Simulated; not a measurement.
# SiH2O (triplet): PBE, r2SCAN, PBE0, B3LYP, wB97M-V, B2PLYP over vertical spin and charge gaps, cc-pVTZ, part 2 of 3

Gaussian basis; cc-pVTZ, all electrons in the functionals, frozen cores in the correlation of double hybrids and RPA. Earlier steps stand in the parts before.

## (16) PBE0, charge 1, quartet

The input, in.yaml:

```yaml
crystal:
  periodic: [false, false, false]
  atoms:
    - {symbol: Si, position_ang: [0.000000, 0.000000, 0.554993]}
    - {symbol: O, position_ang: [0.000000, 0.000000, -1.121434]}
    - {symbol: H, position_ang: [0.000000, 1.331946, 1.168229]}
    - {symbol: H, position_ang: [0.000000, -1.331946, 1.168229]}
basis:
  gaussian: {orbitals: cc-pVTZ}
total_charge: 1
magnetization: {spin_polarized: true, initial_magnetization: 3}
hamiltonian: {xc: {name: PBE0}}
output: {orbitals: {seedname: orbitals}}
```

Command:

```sh
$ dft run in.yaml --threads 2 --pin off --events-out ev --progress --plain --max-ram 16896MiB --backend cuda --devices 0, --max-vram 18GiB
```

Log, shortened:

```text
Functional definition: PBE0
  name "PBE0"
  cite "Adamo & Barone, J. Chem. Phys. 110, 6158 (1999) doi:10.1063/1.478522"
  cite "Perdew, Burke & Ernzerhof, Phys. Rev. Lett. 77, 3865 (1996) doi:10.1103/PhysRevLett.77.3865"
  parent pbe
[...]
571 factors; their error is unknown
[...]
mean field -9936.86251807 eV, -365.1729620917 hartree, gradient 2.1e-5 eV, S^2 3.761593; 4 other end points of the search recorded, 0 dependent functions left out
reference -9936.86254222 eV, -365.1729629794 hartree; 13, 10 occupied and 79, 82 virtual orbitals, 571 factors
Total energy: -9936.86254222 eV, -365.1729629794 hartree
```

Wall time 6.5 s (1 × H100 (card shared with other runs) with 2 threads of AMD EPYC 7R13, shared host); peak host memory 0.77 GiB.

From the report: ⟨S²⟩ of the determinant 3.762 (pure quartet: 3.75).

From charge 0, triplet: +12.232 eV.

## (17) B3LYP, charge 0, triplet

Changes to in.yaml since step 16:

```diff
@@ -9,5 +9,3 @@
   gaussian: {orbitals: cc-pVTZ}
-total_charge: 1
-magnetization: {spin_polarized: true, initial_magnetization: 3}
-hamiltonian: {xc: {name: PBE0}}
-output: {orbitals: {seedname: orbitals}}
+magnetization: {spin_polarized: true, initial_magnetization: 2}
+hamiltonian: {xc: {name: B3LYP}}
```

Launched as before.

Log, shortened:

```text
Functional definition: B3LYP
  name "B3LYP"
  cite "Stephens, Devlin, Chabalowski & Frisch, J. Phys. Chem. 98, 11623 (1994) doi:10.1021/j100096a001"
  cite "Becke, Phys. Rev. A 38, 3098 (1988) doi:10.1103/PhysRevA.38.3098"
  cite "Lee, Yang & Parr, Phys. Rev. B 37, 785 (1988) doi:10.1103/PhysRevB.37.785"
  cite "Vosko, Wilk & Nusair, Can. J. Phys. 58, 1200 (1980) doi:10.1139/p80-159"
[...]
571 factors; their error is unknown
[...]
mean field -9955.28400999 eV, -365.8499394333 hartree, gradient 5.4e-6 eV, S^2 2.006812; 1 other end points of the search recorded, 0 dependent functions left out
reference -9955.28421845 eV, -365.8499470939 hartree; 13, 11 occupied and 79, 81 virtual orbitals, 571 factors
Total energy: -9955.28421845 eV, -365.8499470939 hartree
```

Wall time 1.3 s (1 × H100 (card shared with other runs) with 2 threads of AMD EPYC 7R13, shared host); peak host memory 0.77 GiB.

From the report: ⟨S²⟩ of the determinant 2.007 (pure triplet: 2.00).

## (18) B3LYP, charge 0, singlet

Changes to in.yaml since step 17:

```diff
@@ -9,3 +9,3 @@
   gaussian: {orbitals: cc-pVTZ}
-magnetization: {spin_polarized: true, initial_magnetization: 2}
+magnetization: {spin_polarized: true, initial_magnetization: 0}
 hamiltonian: {xc: {name: B3LYP}}
```

Command:

```sh
$ dft run in.yaml --threads 1 --pin off --events-out ev --progress --plain --max-ram 2816MiB --backend cpu
```

Log, shortened:

```text
Functional definition: B3LYP
  name "B3LYP"
  cite "Stephens, Devlin, Chabalowski & Frisch, J. Phys. Chem. 98, 11623 (1994) doi:10.1021/j100096a001"
  cite "Becke, Phys. Rev. A 38, 3098 (1988) doi:10.1103/PhysRevA.38.3098"
  cite "Lee, Yang & Parr, Phys. Rev. B 37, 785 (1988) doi:10.1103/PhysRevB.37.785"
  cite "Vosko, Wilk & Nusair, Can. J. Phys. 58, 1200 (1980) doi:10.1139/p80-159"
[...]
571 factors; their error is unknown
[...]
mean field -9957.79318164 eV, -365.9421497907 hartree, gradient 2.8e-5 eV, S^2 0.000000; 1 other end points of the search recorded, 0 dependent functions left out
reference -9957.79337227 eV, -365.9421567961 hartree; 12, 12 occupied and 80, 80 virtual orbitals, 571 factors
Total energy: -9957.79337227 eV, -365.9421567961 hartree
```

Wall time 1.6 s (1 thread of AMD EPYC 7R13, shared host).

From the report: ⟨S²⟩ of the determinant 0.000 (pure singlet: 0.00).

From charge 0, triplet: -2.509 eV.

## (19) B3LYP, charge 0, quintet

Changes to in.yaml since step 18:

```diff
@@ -9,3 +9,3 @@
   gaussian: {orbitals: cc-pVTZ}
-magnetization: {spin_polarized: true, initial_magnetization: 0}
+magnetization: {spin_polarized: true, initial_magnetization: 4}
 hamiltonian: {xc: {name: B3LYP}}
```

Command:

```sh
$ dft run in.yaml --threads 2 --pin off --events-out ev --progress --plain --max-ram 16896MiB --backend cuda --devices 0, --max-vram 18GiB
```

Log, shortened:

```text
Functional definition: B3LYP
  name "B3LYP"
  cite "Stephens, Devlin, Chabalowski & Frisch, J. Phys. Chem. 98, 11623 (1994) doi:10.1021/j100096a001"
  cite "Becke, Phys. Rev. A 38, 3098 (1988) doi:10.1103/PhysRevA.38.3098"
  cite "Lee, Yang & Parr, Phys. Rev. B 37, 785 (1988) doi:10.1103/PhysRevB.37.785"
  cite "Vosko, Wilk & Nusair, Can. J. Phys. 58, 1200 (1980) doi:10.1139/p80-159"
[...]
571 factors; their error is unknown
[...]
mean field -9948.44471182 eV, -365.5985998613 hartree, gradient 7.6e-6 eV, S^2 6.016324; 3 other end points of the search recorded, 0 dependent functions left out
reference -9948.44492403 eV, -365.5986076600 hartree; 14, 10 occupied and 78, 82 virtual orbitals, 571 factors
Total energy: -9948.44492403 eV, -365.5986076600 hartree
```

It took 1.4 s on 1 × H100 (card shared with other runs) with 2 threads of AMD EPYC 7R13, shared host; peak host memory 0.77 GiB.

From the report: ⟨S²⟩ of the determinant 6.016 (pure quintet: 6.00).

From charge 0, triplet: +6.839 eV.

## (20) B3LYP, charge 1, doublet

Changes to in.yaml since step 19:

```diff
@@ -9,3 +9,4 @@
   gaussian: {orbitals: cc-pVTZ}
-magnetization: {spin_polarized: true, initial_magnetization: 4}
+total_charge: 1
+magnetization: {spin_polarized: true, initial_magnetization: 1}
 hamiltonian: {xc: {name: B3LYP}}
```

Same command.

Log, shortened:

```text
Functional definition: B3LYP
  name "B3LYP"
  cite "Stephens, Devlin, Chabalowski & Frisch, J. Phys. Chem. 98, 11623 (1994) doi:10.1021/j100096a001"
  cite "Becke, Phys. Rev. A 38, 3098 (1988) doi:10.1103/PhysRevA.38.3098"
  cite "Lee, Yang & Parr, Phys. Rev. B 37, 785 (1988) doi:10.1103/PhysRevB.37.785"
  cite "Vosko, Wilk & Nusair, Can. J. Phys. 58, 1200 (1980) doi:10.1139/p80-159"
[...]
571 factors; their error is unknown
[...]
mean field -9947.94385239 eV, -365.5801936170 hartree, gradient 1.0e-5 eV, S^2 0.756301; 1 other end points of the search recorded, 0 dependent functions left out
reference -9947.94403982 eV, -365.5802005046 hartree; 12, 11 occupied and 80, 81 virtual orbitals, 571 factors
Total energy: -9947.94403982 eV, -365.5802005046 hartree
```

It took 2.7 s on 1 × H100 (card shared with other runs) with 2 threads of AMD EPYC 7R13, shared host; peak host memory 0.77 GiB.

From the report: ⟨S²⟩ of the determinant 0.756 (pure doublet: 0.75).

From charge 0, triplet: +7.340 eV.

## (21) B3LYP, charge 1, quartet

Changes to in.yaml since step 20:

```diff
@@ -10,3 +10,3 @@
 total_charge: 1
-magnetization: {spin_polarized: true, initial_magnetization: 1}
+magnetization: {spin_polarized: true, initial_magnetization: 3}
 hamiltonian: {xc: {name: B3LYP}}
```

Same command.

Log, shortened:

```text
Functional definition: B3LYP
  name "B3LYP"
  cite "Stephens, Devlin, Chabalowski & Frisch, J. Phys. Chem. 98, 11623 (1994) doi:10.1021/j100096a001"
  cite "Becke, Phys. Rev. A 38, 3098 (1988) doi:10.1103/PhysRevA.38.3098"
  cite "Lee, Yang & Parr, Phys. Rev. B 37, 785 (1988) doi:10.1103/PhysRevB.37.785"
  cite "Vosko, Wilk & Nusair, Can. J. Phys. 58, 1200 (1980) doi:10.1139/p80-159"
[...]
571 factors; their error is unknown
[...]
mean field -9942.96787574 eV, -365.3973298477 hartree, gradient 1.9e-5 eV, S^2 3.760045; 4 other end points of the search recorded, 0 dependent functions left out
reference -9942.96807034 eV, -365.3973369993 hartree; 13, 10 occupied and 79, 82 virtual orbitals, 571 factors
Total energy: -9942.96807034 eV, -365.3973369993 hartree
```

It took 6 s on 1 × H100 (card shared with other runs) with 2 threads of AMD EPYC 7R13, shared host; peak host memory 0.77 GiB.

From the report: ⟨S²⟩ of the determinant 3.760 (pure quartet: 3.75).

From charge 0, triplet: +12.316 eV.

## (22) wB97M-V, charge 0, triplet

Changes to in.yaml since step 21:

```diff
@@ -9,4 +9,4 @@
   gaussian: {orbitals: cc-pVTZ}
-total_charge: 1
-magnetization: {spin_polarized: true, initial_magnetization: 3}
-hamiltonian: {xc: {name: B3LYP}}
+magnetization: {spin_polarized: true, initial_magnetization: 2}
+hamiltonian: {xc: {name: wB97M-V}}
+output: {orbitals: {seedname: orbitals}}
```

Same command.

Log, shortened:

```text
Functional definition: wB97M-V
  name "wB97M-V"
  cite "Mardirossian & Head-Gordon, J. Chem. Phys. 144, 214110 (2016) doi:10.1063/1.4952647"
  cite "Becke, J. Chem. Phys. 107, 8554 (1997) doi:10.1063/1.475007"
  cite "Vydrov & Van Voorhis, J. Chem. Phys. 133, 244103 (2010) doi:10.1063/1.3521275"
  # Of w^i u^j: cxij and so on, Table III.
[...]
  gx(w, u) = 1 - cx + cx01*u + cx10*w
[...]
      + integral(e_c_pw_mod_opposite_spin*gos(b97_w_opposite, b97_u_opposite)) + vv10(b, c)
571 factors; their error is unknown
121 factors; integrals over basis functions are off by at most 2.6e-5 eV
[...]
mean field -9953.22393689 eV, -365.7742331431 hartree, gradient 6.1e-6 eV, S^2 2.005189; 1 other end points of the search recorded, 0 dependent functions left out
reference -9953.22397077 eV, -365.7742343883 hartree; 13, 11 occupied and 79, 81 virtual orbitals, 571 factors
Total energy: -9953.22397077 eV, -365.7742343883 hartree
```

It took 1.9 s on 1 × H100 (card shared with other runs) with 2 threads of AMD EPYC 7R13, shared host; peak host memory 0.83 GiB.

From the report: ⟨S²⟩ of the determinant 2.005 (pure triplet: 2.00).

## (23) wB97M-V, charge 0, singlet

Changes to in.yaml since step 22:

```diff
@@ -9,4 +9,4 @@
   gaussian: {orbitals: cc-pVTZ}
-magnetization: {spin_polarized: true, initial_magnetization: 2}
+magnetization: {spin_polarized: true, initial_magnetization: 0}
 hamiltonian: {xc: {name: wB97M-V}}
-output: {orbitals: {seedname: orbitals}}
+output: {forces: true, orbitals: {seedname: orbitals}}
```

Command:

```sh
$ dft run in.yaml --threads 1 --pin off --events-out ev --progress --plain --max-ram 2816MiB --backend cpu
```

Log, shortened:

```text
Functional definition: wB97M-V
  name "wB97M-V"
  cite "Mardirossian & Head-Gordon, J. Chem. Phys. 144, 214110 (2016) doi:10.1063/1.4952647"
  cite "Becke, J. Chem. Phys. 107, 8554 (1997) doi:10.1063/1.475007"
  cite "Vydrov & Van Voorhis, J. Chem. Phys. 133, 244103 (2010) doi:10.1063/1.3521275"
  # Of w^i u^j: cxij and so on, Table III.
[...]
  gx(w, u) = 1 - cx + cx01*u + cx10*w
[...]
Total energy: -9955.82536469 eV, -365.8698338517 hartree
Atom 0 at     0.000000     0.000000     0.554993 Å, force    -0.000000    -0.000000    -7.061781 eV/Å
Atom 1 at     0.000000     0.000000    -1.121434 Å, force     0.000000     0.000000     5.725247 eV/Å
Atom 2 at     0.000000     1.331946     1.168229 Å, force     0.000000    -0.205901     0.668267 eV/Å
Atom 3 at     0.000000    -1.331946     1.168229 Å, force     0.000000     0.205901     0.668267 eV/Å
Dipole moment:    -0.000000     0.000000     0.946916 e Å
```

Run time: 5.5 s. Hardware: 1 thread of AMD EPYC 7R13, shared host.

From the report: ⟨S²⟩ of the determinant 0.000 (pure singlet: 0.00).

From charge 0, triplet: -2.601 eV.

## (24) wB97M-V, charge 0, quintet

Changes to in.yaml since step 23:

```diff
@@ -9,3 +9,3 @@
   gaussian: {orbitals: cc-pVTZ}
-magnetization: {spin_polarized: true, initial_magnetization: 0}
+magnetization: {spin_polarized: true, initial_magnetization: 4}
 hamiltonian: {xc: {name: wB97M-V}}
```

Command:

```sh
$ dft run in.yaml --threads 2 --pin off --events-out ev --progress --plain --max-ram 16896MiB --backend cuda --devices 0, --max-vram 18GiB
```

Log:

```text
Functional definition: wB97M-V
  name "wB97M-V"
  cite "Mardirossian & Head-Gordon, J. Chem. Phys. 144, 214110 (2016) doi:10.1063/1.4952647"
  cite "Becke, J. Chem. Phys. 107, 8554 (1997) doi:10.1063/1.475007"
  cite "Vydrov & Van Voorhis, J. Chem. Phys. 133, 244103 (2010) doi:10.1063/1.3521275"
  # Of w^i u^j: cxij and so on, Table III.
  parameter omega = 0.3/bohr
  parameter cx = 0.15
  parameter cx01 = 1.007
  parameter cx10 = 0.259
  parameter css00 = 0.443
  parameter css04 = -1.437
  parameter css10 = -4.535
  parameter css20 = -3.390
  parameter css43 = 4.278
  parameter cos00 = 1.000
  parameter cos10 = 1.358
  parameter cos20 = 2.924
  parameter cos21 = -8.812
  parameter cos60 = -1.390
  parameter cos61 = 9.142
  parameter b = 6.0
  parameter c = 0.01
  gx(w, u) = 1 - cx + cx01*u + cx10*w
  gss(w, u) = css00 + css04*u^4 + css10*w + css20*w^2 + css43*w^4*u^3
  gos(w, u) = cos00 + cos10*w + (cos20 + cos21*u)*w^2 + (cos60 + cos61*u)*w^6
  exchange = spin_sum(e_x_unif_sr(omega)*gx(b97_w, b97_u_x)) + cx*exact_x_sr(omega) + exact_x_lr(omega)
  correlation = spin_sum(e_c_pw_mod_same_spin*gss(b97_w, b97_u_same))
      + integral(e_c_pw_mod_opposite_spin*gos(b97_w_opposite, b97_u_opposite)) + vv10(b, c)
571 factors; their error is unknown
121 factors; integrals over basis functions are off by at most 2.6e-5 eV
mean field evaluation 1: about -9945.4641 eV, gradient 8.0e0 eV
mean field evaluation 2: about -9945.8716 eV, gradient 5.1e0 eV
mean field evaluation 4: about -9946.0081 eV, gradient 4.7e-1 eV
mean field evaluation 8: about -9946.0166 eV, gradient 7.2e-2 eV
mean field evaluation 16: about -9946.0251 eV, gradient 5.2e-3 eV
mean field evaluation 32: about -9945.8117 eV, gradient 1.9e0 eV
mean field -9946.02512293 eV, -365.5096816095 hartree, gradient 3.0e-5 eV, S^2 6.016496; 4 other end points of the search recorded, 0 dependent functions left out
the calculation of the forces begins
reference -9946.02515709 eV, -365.5096828649 hartree; 14, 10 occupied and 78, 82 virtual orbitals, 571 factors
Total energy: -9946.02515709 eV, -365.5096828649 hartree
Atom 0 at     0.000000     0.000000     0.554993 Å, force    -0.000000     0.000000     2.215288 eV/Å
Atom 1 at     0.000000     0.000000    -1.121434 Å, force     0.000000     0.000000    -5.857999 eV/Å
Atom 2 at     0.000000     1.331946     1.168229 Å, force     0.000000     1.912613     1.821355 eV/Å
Atom 3 at     0.000000    -1.331946     1.168229 Å, force     0.000000    -1.912613     1.821355 eV/Å
Dipole moment:    -0.000000     0.000000    -0.114046 e Å
```

Run time: 5.5 s. Hardware: 1 × H100 (card shared with other runs) with 2 threads of AMD EPYC 7R13, shared host; peak host memory 0.82 GiB.

From the report: ⟨S²⟩ of the determinant 6.016 (pure quintet: 6.00).

From charge 0, triplet: +7.199 eV.

## (25) wB97M-V, charge 1, doublet

Changes to in.yaml since step 24:

```diff
@@ -9,3 +9,4 @@
   gaussian: {orbitals: cc-pVTZ}
-magnetization: {spin_polarized: true, initial_magnetization: 4}
+total_charge: 1
+magnetization: {spin_polarized: true, initial_magnetization: 1}
 hamiltonian: {xc: {name: wB97M-V}}
```

Launched as before.

Log:

```text
Functional definition: wB97M-V
  name "wB97M-V"
  cite "Mardirossian & Head-Gordon, J. Chem. Phys. 144, 214110 (2016) doi:10.1063/1.4952647"
  cite "Becke, J. Chem. Phys. 107, 8554 (1997) doi:10.1063/1.475007"
  cite "Vydrov & Van Voorhis, J. Chem. Phys. 133, 244103 (2010) doi:10.1063/1.3521275"
  # Of w^i u^j: cxij and so on, Table III.
  parameter omega = 0.3/bohr
  parameter cx = 0.15
  parameter cx01 = 1.007
  parameter cx10 = 0.259
  parameter css00 = 0.443
  parameter css04 = -1.437
  parameter css10 = -4.535
  parameter css20 = -3.390
  parameter css43 = 4.278
  parameter cos00 = 1.000
  parameter cos10 = 1.358
  parameter cos20 = 2.924
  parameter cos21 = -8.812
  parameter cos60 = -1.390
  parameter cos61 = 9.142
  parameter b = 6.0
  parameter c = 0.01
  gx(w, u) = 1 - cx + cx01*u + cx10*w
  gss(w, u) = css00 + css04*u^4 + css10*w + css20*w^2 + css43*w^4*u^3
  gos(w, u) = cos00 + cos10*w + (cos20 + cos21*u)*w^2 + (cos60 + cos61*u)*w^6
  exchange = spin_sum(e_x_unif_sr(omega)*gx(b97_w, b97_u_x)) + cx*exact_x_sr(omega) + exact_x_lr(omega)
  correlation = spin_sum(e_c_pw_mod_same_spin*gss(b97_w, b97_u_same))
      + integral(e_c_pw_mod_opposite_spin*gos(b97_w_opposite, b97_u_opposite)) + vv10(b, c)
571 factors; their error is unknown
121 factors; integrals over basis functions are off by at most 2.6e-5 eV
mean field evaluation 1: about -9920.0938 eV, gradient 7.6e1 eV
mean field evaluation 2: about -9731.6988 eV, gradient 1.4e2 eV
mean field evaluation 4: about -9944.7736 eV, gradient 5.6e0 eV
mean field evaluation 8: about -9946.0792 eV, gradient 5.2e-1 eV
mean field evaluation 16: about -9946.0889 eV, gradient 2.6e-4 eV
mean field -9946.08886897 eV, -365.5120242333 hartree, gradient 3.4e-5 eV, S^2 0.756305; 1 other end points of the search recorded, 0 dependent functions left out
the calculation of the forces begins
reference -9946.08890369 eV, -365.5120255096 hartree; 12, 11 occupied and 80, 81 virtual orbitals, 571 factors
Total energy: -9946.08890369 eV, -365.5120255096 hartree
Atom 0 at     0.000000     0.000000     0.554993 Å, force    -0.000000     0.000000    -1.847214 eV/Å
Atom 1 at     0.000000     0.000000    -1.121434 Å, force     0.000000     0.000000     1.920813 eV/Å
Atom 2 at     0.000000     1.331946     1.168229 Å, force    -0.000000    -0.060928    -0.036800 eV/Å
Atom 3 at     0.000000    -1.331946     1.168229 Å, force     0.000000     0.060928    -0.036800 eV/Å
Dipole moment:    -0.000000     0.000000     0.771035 e Å
```

It took 3.1 s on 1 × H100 (card shared with other runs) with 2 threads of AMD EPYC 7R13, shared host; peak host memory 0.83 GiB.

From the report: ⟨S²⟩ of the determinant 0.756 (pure doublet: 0.75).

From charge 0, triplet: +7.135 eV.

## (26) wB97M-V, charge 1, quartet

Changes to in.yaml since step 25:

```diff
@@ -10,4 +10,4 @@
 total_charge: 1
-magnetization: {spin_polarized: true, initial_magnetization: 1}
+magnetization: {spin_polarized: true, initial_magnetization: 3}
 hamiltonian: {xc: {name: wB97M-V}}
-output: {forces: true, orbitals: {seedname: orbitals}}
+output: {orbitals: {seedname: orbitals}}
```

Launched as before.

Log, shortened:

```text
Functional definition: wB97M-V
  name "wB97M-V"
  cite "Mardirossian & Head-Gordon, J. Chem. Phys. 144, 214110 (2016) doi:10.1063/1.4952647"
  cite "Becke, J. Chem. Phys. 107, 8554 (1997) doi:10.1063/1.475007"
  cite "Vydrov & Van Voorhis, J. Chem. Phys. 133, 244103 (2010) doi:10.1063/1.3521275"
  # Of w^i u^j: cxij and so on, Table III.
[...]
  gx(w, u) = 1 - cx + cx01*u + cx10*w
[...]
      + integral(e_c_pw_mod_opposite_spin*gos(b97_w_opposite, b97_u_opposite)) + vv10(b, c)
571 factors; their error is unknown
121 factors; integrals over basis functions are off by at most 2.6e-5 eV
[...]
mean field -9940.86170037 eV, -365.3199293307 hartree, gradient 2.1e-5 eV, S^2 3.760067; 3 other end points of the search recorded, 0 dependent functions left out
reference -9940.86173413 eV, -365.3199305713 hartree; 13, 10 occupied and 79, 82 virtual orbitals, 571 factors
Total energy: -9940.86173413 eV, -365.3199305713 hartree
```

Run time: 2.5 s. Hardware: 1 × H100 (card shared with other runs) with 2 threads of AMD EPYC 7R13, shared host; peak host memory 0.84 GiB.

From the report: ⟨S²⟩ of the determinant 3.760 (pure quartet: 3.75).

From charge 0, triplet: +12.362 eV.

## (27) B2PLYP, charge 0, triplet

Changes to in.yaml since step 26:

```diff
@@ -9,5 +9,4 @@
   gaussian: {orbitals: cc-pVTZ}
-total_charge: 1
-magnetization: {spin_polarized: true, initial_magnetization: 3}
-hamiltonian: {xc: {name: wB97M-V}}
-output: {orbitals: {seedname: orbitals}}
+magnetization: {spin_polarized: true, initial_magnetization: 2}
+hamiltonian: {xc: {name: B2PLYP}}
+correlation: {electrons: outside_noble_gas}
```

Launched as before.

Log, shortened:

```text
Functional definition: B2PLYP
  name "B2PLYP"
  cite "Grimme, J. Chem. Phys. 124, 034108 (2006) doi:10.1063/1.2148954"
  cite "Becke, Phys. Rev. A 38, 3098 (1988) doi:10.1103/PhysRevA.38.3098"
  cite "Lee, Yang & Parr, Phys. Rev. B 37, 785 (1988) doi:10.1103/PhysRevB.37.785"
[...]
536 factors; integrals over basis functions are off by at most 1.6e-3 eV
[...]
mean field -9947.30271529 eV, -365.5566322629 hartree, gradient 3.5e-6 eV, S^2 2.012467; 2 other end points of the search recorded, 0 dependent functions left out
6 core orbitals not correlated: weight in the atoms' cores, before any rotation towards them, 1.000 or more for the frozen orbitals, at most 0.000 for the correlated occupied ones
reference -9947.30284758 eV, -365.5566371247 hartree; 7, 5 occupied and 79, 81 virtual orbitals, 536 factors
second order -9.80852984 eV of doubles, -0.00000000 eV of singles
Total energy: -9949.95115064 eV, -365.6539604670 hartree
```

Run time: 1.2 s. Hardware: 1 × H100 (card shared with other runs) with 2 threads of AMD EPYC 7R13, shared host; peak host memory 0.76 GiB.

From the report: ⟨S²⟩ of the determinant 2.012 (pure triplet: 2.00).

## (28) B2PLYP, charge 0, singlet

Changes to in.yaml since step 27:

```diff
@@ -9,3 +9,3 @@
   gaussian: {orbitals: cc-pVTZ}
-magnetization: {spin_polarized: true, initial_magnetization: 2}
+magnetization: {spin_polarized: true, initial_magnetization: 0}
 hamiltonian: {xc: {name: B2PLYP}}
```

Command:

```sh
$ dft run in.yaml --threads 1 --pin off --events-out ev --progress --plain --max-ram 2816MiB --backend cpu
```

Log, shortened:

```text
Functional definition: B2PLYP
  name "B2PLYP"
  cite "Grimme, J. Chem. Phys. 124, 034108 (2006) doi:10.1063/1.2148954"
  cite "Becke, Phys. Rev. A 38, 3098 (1988) doi:10.1103/PhysRevA.38.3098"
  cite "Lee, Yang & Parr, Phys. Rev. B 37, 785 (1988) doi:10.1103/PhysRevB.37.785"
[...]
536 factors; integrals over basis functions are off by at most 1.6e-3 eV
[...]
mean field -9949.20489260 eV, -365.6265359899 hartree, gradient 9.4e-6 eV, S^2 0.000000; 3 other end points of the search recorded, 0 dependent functions left out
6 core orbitals not correlated: weight in the atoms' cores, before any rotation towards them, 1.000 or more for the frozen orbitals, at most 0.000 for the correlated occupied ones
reference -9949.20501405 eV, -365.6265404528 hartree; 6, 6 occupied and 80, 80 virtual orbitals, 536 factors
second order -13.01425271 eV of doubles, -0.00000000 eV of singles
Total energy: -9952.71886228 eV, -365.7556719936 hartree
```

Wall time 4.7 s (1 thread of AMD EPYC 7R13, shared host).

From the report: ⟨S²⟩ of the determinant 0.000 (pure singlet: 0.00).

From charge 0, triplet: -2.768 eV.

[end of part 2 of 3]
